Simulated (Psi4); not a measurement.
# TPSS/cc-pVDZ run of C3H8O (SMILES CCCO)

What is the energy change on altering one bond length of C3H8O at TPSS/cc-pVDZ? 

The results are computed with Psi4 1.11.

4 further runs of the same task are left out: 1 that didn't finish, 3 set aside as unsound or not needed.

**What is known from experiment.**

The rotational constants of the Aa conformer, in which both the CCCO chain and the hydroxyl group are anti, are $A = 26401.4765 \pm 0.0025$ MHz, $B = 3802.15318 \pm 0.00036$ MHz and $C = 3549.45833 \pm 0.00049$ MHz in the ground state, from a fit of rotational spectra with Watson's A-reduced Hamiltonian in representation I$^r$ [1]. They include zero-point vibrational averaging, which typically puts such constants below those of the equilibrium structure by roughly 1 %, far more than the fitted uncertainties.

The dipole moment of the same conformer was measured through the Stark effect in a supersonic expansion, with a cavity Fourier transform microwave spectrometer; the components are $|\mu_a| = 0.3589 \pm 0.0007$ D and $|\mu_b| = 1.2820 \pm 0.0013$ D, with $\mu_c$ zero, and the total is $1.3312 \pm 0.0013$ D [1]. For the Ga conformer, with a gauche chain, a total of $1.4145 \pm 0.0017$ D is quoted from earlier Stark work [1]. The difference of 0.083 D is one between conformers, so each total needs a calculation at its own geometry.

Sources

[1] "Electric Dipole Moments from Stark Effect in Supersonic Expansion: n-Propanol, n-Butanol, and n-Butyl Cyanide" (2023, doi:10.3390/molecules28041692)

The runs below aren't set against these values.

### Step 1. Starting point

The species is C3H8O (12 atoms), meant as a singlet with charge 0. SMILES: `CCCO`. The shape is that of a PBE0-D4/def2-TZVP optimisation. This is one conformer, not always the lowest.

Bond lengths: C1–C2 1.519 Å, C2–C3 1.516 Å, C3–O4 1.412 Å, C1–H5 1.094 Å, C1–H6 1.092 Å, C1–H7 1.093 Å, C2–H8 1.097 Å, C2–H9 1.094 Å, C3–H10 1.101 Å, C3–H11 1.094 Å, O4–H12 0.961 Å. Some angles: C1–C2–C3 112.3°, C2–C3–O4 113.3°, C1–C2–H8 109.7°, C1–C2–H9 110.5°, C3–C2–H8 109.0°, C3–C2–H9 108.6°, C2–C1–H5 111.3°, C2–C1–H6 111.4°, C2–C1–H7 111.1°, C2–C3–H10 109.8°.

### Step 2. The energy at TPSS/cc-pVDZ

c3h8o.xyz

```xyz
12
C3H8O
C     -0.969100     1.139200    -0.250500
C     -0.161900     0.113800     0.526800
C      0.802100    -0.651000    -0.358500
O      1.602700    -1.571400     0.351900
H     -1.556100     0.666100    -1.042600
H     -1.662800     1.676100     0.399200
H     -0.316500     1.879500    -0.721400
H     -0.839700    -0.597900     1.015100
H      0.408200     0.599300     1.325000
H      0.247500    -1.152600    -1.166000
H      1.500700     0.042600    -0.835000
H      1.022000    -2.198800     0.790000
```

run.py

```python
import psi4

psi4.set_memory('1600 MB')
psi4.set_num_threads(1)
psi4.set_output_file('run.log', False)

with open('c3h8o.xyz') as f:
    atoms = ''.join(f.readlines()[2:])
molecule = psi4.geometry('0 1\n' + atoms + 'symmetry c1')

psi4.set_options({
    'puream': True,
    'e_convergence': 1e-09,
    'd_convergence': 1e-08,
    'scf_type': 'pk',
    'dft_radial_points': 99,
    'dft_spherical_points': 590,
})

energy_value, wavefunction = psi4.energy("tpss/cc-pVDZ", return_wfn=True)
print(f'total energy {energy_value:.8f} hartree = {energy_value * 27.211386:.5f} eV')
```

Command:

```console
$ python run.py
```

run.log:

```text
[...]
  Running in c1 symmetry.
[...]
  Nuclear repulsion =  130.787040559122971
[...]
  Multiplicity = 1
[...]
  Nalpha       = 17
  Nbeta        = 17
[...]
    Number of basis functions: 96
[...]
   @RKS iter   1:  -193.92589656070177   -1.09602e-01   9.79148e-03 ADIIS/DIIS
[...]
   @RKS iter  12:  -194.38546041832376   -1.16529e-12   2.95169e-09 DIIS
[...]
    Orbital Energies [Eh]
    ---------------------
    Doubly Occupied:
       1A    -18.881852     2A    -10.034229     3A     -9.993469
       4A     -9.993143     5A     -0.944651     6A     -0.722626
       7A     -0.618794     8A     -0.547657     9A     -0.455691
      10A     -0.418689    11A     -0.378001    12A     -0.369220
      13A     -0.343616    14A     -0.313801    15A     -0.302583
      16A     -0.271847    17A     -0.213193
[...]
  @RKS Final Energy:  -194.38546041832376
   => Energetics <=
    Nuclear Repulsion Energy =            130.7870405591229712
    One-Electron Energy =                -521.5572818679399916
    Two-Electron Energy =                 224.3476813292796237
    DFT Exchange-Correlation Energy =     -27.9629004387863453
    Empirical Dispersion Energy =           0.0000000000000000
    VV10 Nonlocal Energy =                  0.0000000000000000
    Total Energy =                       -194.3854604183237598
[...]
 Multipole Moments:
 ------------------------------------------------------------------------------------
     Multipole            Electronic (a.u.)      Nuclear  (a.u.)        Total (a.u.)
 ------------------------------------------------------------------------------------
 L = 1.  Multiply by 2.5417464519 to convert [e a0] to [Debye]
 Dipole X            :          3.0941812           -3.6735455           -0.5793643
 Dipole Y            :         -2.9837788            2.9724535           -0.0113252
 Dipole Z            :          0.8142876           -0.7696612            0.0446265
 Magnitude           :                                                    0.5811908
[...]
```

Standard output:

```text
total energy -194.38546042 hartree = -5289.49780 eV
```

It took 2 min on 1 thread of Intel Xeon Platinum 8375C at 2.90GHz (Ice Lake), shared host; peak memory 0.92 GiB.

### Step 3. The distorted shape: energy and forces at TPSS/cc-pVDZ

calc.dat

```
memory 1600 MB

molecule {
  0 1
  C
  C 1 r2
  C 2 r3 1 a3
  O 3 r4 2 a4 1 d4
  H 1 r5 2 a5 3 d5
  H 1 r6 5 a6 2 d6
  H 1 r7 6 a7 5 d7
  H 2 r8 3 a8 4 d8
  H 2 r9 8 a9 3 d9
  H 3 r10 4 a10 2 d10
  H 3 r11 10 a11 4 d11
  H 4 r12 3 a12 11 d12

  r2 = 1.518951
  r3 = 1.515906
  a3 = 112.31324
  r4 = 1.411653
  a4 = 113.30997
  d4 = 177.53098
  r5 = 1.093533
  a5 = 111.33851
  d5 = 59.44255
  r6 = 1.0916
  a6 = 107.62485
  d6 = -122.37534
  r7 = 1.09347
  a7 = 107.61343
  d7 = 115.63152
  r8 = 1.097436
  a8 = 108.99142
  d8 = -60.67967
  r9 = 1.094462
  a9 = 106.55232
  d9 = -116.9784
  r10 = 1.100563
  a10 = 110.9693
  d10 = -124.00412
  r11 = 1.093698
  a11 = 106.93314
  d11 = 114.80115
  r12 = 1.7291
  a12 = 108.21046
  d12 = 179.75884
  symmetry c1
}

set basis cc-pVDZ
set reference rks
set puream true
set e_convergence 1e-09
set d_convergence 1e-08
set scf_type pk
set dft_radial_points 99
set dft_spherical_points 590

e, wfn = gradient('tpss', return_wfn=True)
oeprop(wfn, 'LOWDIN_CHARGES', 'DIPOLE', 'MAYER_INDICES')
```

Command:

```console
$ psi4 -i calc.dat -o calc.out -n 1
```

calc.out:

```text
[...]
  Running in c1 symmetry.
[...]
  Nuclear repulsion =  128.104966323695209
[...]
  Multiplicity = 1
[...]
  Nalpha       = 17
  Nbeta        = 17
[...]
    Number of basis functions: 96
[...]
   @RKS iter   1:  -193.65661294781432   -7.78221e-02   1.05117e-02 ADIIS/DIIS
[...]
   @RKS iter  14:  -194.26426540609467   -8.81073e-13   9.01698e-10 DIIS
[...]
    Orbital Energies [Eh]
    ---------------------
    Doubly Occupied:
       1A    -18.920025     2A    -10.040692     3A     -9.996758
       4A     -9.995378     5A     -0.906728     6A     -0.721845
       7A     -0.609112     8A     -0.541364     9A     -0.438870
      10A     -0.395241    11A     -0.376873    12A     -0.371006
      13A     -0.333832    14A     -0.316644    15A     -0.304160
      16A     -0.266613    17A     -0.209392
[...]
  @RKS Final Energy:  -194.26426540609467
   => Energetics <=
    Nuclear Repulsion Energy =            128.1049663236952085
    One-Electron Energy =                -516.2015044882120947
    Two-Electron Energy =                 221.5967827291147216
    DFT Exchange-Correlation Energy =     -27.7645099706924690
    Empirical Dispersion Energy =           0.0000000000000000
    VV10 Nonlocal Energy =                  0.0000000000000000
    Total Energy =                       -194.2642654060946654
[...]
  -Total Gradient:
     Atom            X                  Y                   Z
    ------   -----------------  -----------------  -----------------
       1       -0.000293881326    -0.001165037300     0.000821113542
       2       -0.004538591547    -0.000110566758     0.004777523485
       3        0.022119384846    -0.012210856384    -0.012914717793
       4        0.049403092848    -0.029579884734    -0.028501520758
       5        0.006752755106     0.003962797008     0.003174441325
       6        0.000049646974    -0.007706089531     0.003284077736
       7       -0.006829421443     0.003601081262     0.003558576443
       8        0.007100636576    -0.001727154215    -0.004580561981
       9       -0.005948207822    -0.004119738509    -0.003125410762
      10        0.004743389936     0.005990494737     0.004757326067
      11       -0.012014539853     0.006409179121    -0.002405140443
      12       -0.060544947661     0.036653333222     0.031162910366
[...]
 Multipole Moments:
 ------------------------------------------------------------------------------------
     Multipole            Electronic (a.u.)      Nuclear  (a.u.)        Total (a.u.)
 ------------------------------------------------------------------------------------
 L = 1.  Multiply by 2.5417464519 to convert [e a0] to [Debye]
 Dipole X            :          0.9061222           -1.1782707           -0.2721485
 Dipole Y            :         -1.9368022            2.1809286            0.2441263
 Dipole Z            :          3.6264959           -4.1324963           -0.5060004
 Magnitude           :                                                    0.6242587
[...]
```

Run time: 2.6 min. Hardware: 1 thread of Intel Xeon Platinum 8375C at 2.90GHz (Ice Lake), shared host; peak memory 0.91 GiB.

### Step 4. What came out

At TPSS/cc-pVDZ:

```
                                                          quantity          value
                                         first shape: total energy  -194.38546 Eh
                                        first shape: dipole moment         1.48 D
                                          first shape: HOMO energy       -5.80 eV
                                          first shape: LUMO energy        1.27 eV
                                        first shape: HOMO–LUMO gap        7.07 eV
                                     distorted shape: total energy  -194.26427 Eh
                                    distorted shape: dipole moment         1.59 D
                                      distorted shape: HOMO energy       -5.70 eV
                                      distorted shape: LUMO energy       -3.84 eV
                                    distorted shape: HOMO–LUMO gap        1.85 eV
                         distorted shape: largest force on an atom     3.977 eV/Å
energy change with the O4–H12 bond stretched from 0.961 to 1.729 Å       3.298 eV
```

**Reading.** One bond (distorted shape) is far stretched, which a spin-restricted single reference describes badly; a broken-symmetry solution may lie lower. With the O4–H12 bond stretched from 0.961 to 1.729 Å the energy rises by 3.30 eV (76 kcal/mol). The first shape isn't relaxed at this level, so the change isn't measured from a minimum. A restricted reference can't describe the breaking bond well at this length.
